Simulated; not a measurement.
BaZrO3 (cubic perovskite, Pm-3m), PBE in a plane-wave PAW code, all energies at zero smearing, with the estimated change up to a 700 eV cutoff added, with one set of potentials and settings (totals compare only within such a set). Cell of 5 atoms (1 Ba, 1 Zr, 3 O): -11844.714 eV.

| element | reference phase | E (eV/atom) |
|---|---|---|
| Ba | Im-3m, 1 atoms in the cell | -5949.5401 |
| Zr | P6_3/mmc, 2 atoms in the cell | -4183.8362 |
| O | C2/m, 4 atoms in the cell, spin-polarised | -565.0000 |

Formation energy per atom, worked out: (-11844.714 − 1×(-5949.5401) − 1×(-4183.8362) − 3×(-565.0000))/5 = -3.267 eV/atom (-315 kJ per mol of atoms), at 0 K, without zero-point energy or fitted corrections.

Measured, for comparison: ΔH_f (eV/atom) -3.69 [room temperature; 298 K; as given in arXiv:1811.08952] against -3.27. The calculation is for a static lattice.

The cell was relaxed with PBE under the symmetry of its start. The run is not spin-polarised. The references are the lowest solids computed at this level, not always the standard phases (solids in place of the gases). Spin–orbit coupling is left out wherever it is not named.

Potentials: the later of the program's two PAW sets.
